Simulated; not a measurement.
Q: MnF2 (rutile, P4_2/mnm) is relaxed with plane-wave PAW PBE. What lattice parameters of the conventional cell result?

A: a = 4.936 Å, c = 3.321 Å.

These are the values of the symmetrised cell.

Q: Give the free coordinates with the occupied sites.

A: In one choice of origin and axes:

| atom | site | symmetry | x | y | z |
|---|---|---|---|---|---|
| Mn | 2a | m.mm | 0.0000 | 0.0000 | 0.0000 |
| F | 4g | m.2m | 0.1965 | 0.1965 | 0.5000 |

Q: Is it a metal or does it have a gap at this level?

A: A gap of 2.24 eV, indirect.

Measured, for comparison: gap (eV) 9.90 [the source doubts the polymorph; temperature not stated; as given in Protik Das, Timur Bazhirov, Journal of Physics Conference Series (2019), arXiv:1808.05325] against 2.24; a (Å) 4.874 [temperature not stated; as given in Cinthia Antunes Corrêa, Karel Výborný, Physical review. B. (2018), arXiv:1805.11339] against 4.936; c (Å) 3.311 [temperature not stated; as given in Cinthia Antunes Corrêa, Karel Výborný, Physical review. B. (2018), arXiv:1805.11339] against 3.321. The calculation is for a static lattice.

Symmetry was held in the PBE relaxation, as lowered by the spin order. The final state is antiferromagnetic, chosen from 5 collinear starts compared on coarse meshes (ties went to the first, and starts can fall back to one state), not a proven ground state. No Hubbard U is applied.

Potentials: the later of the program's two PAW sets.
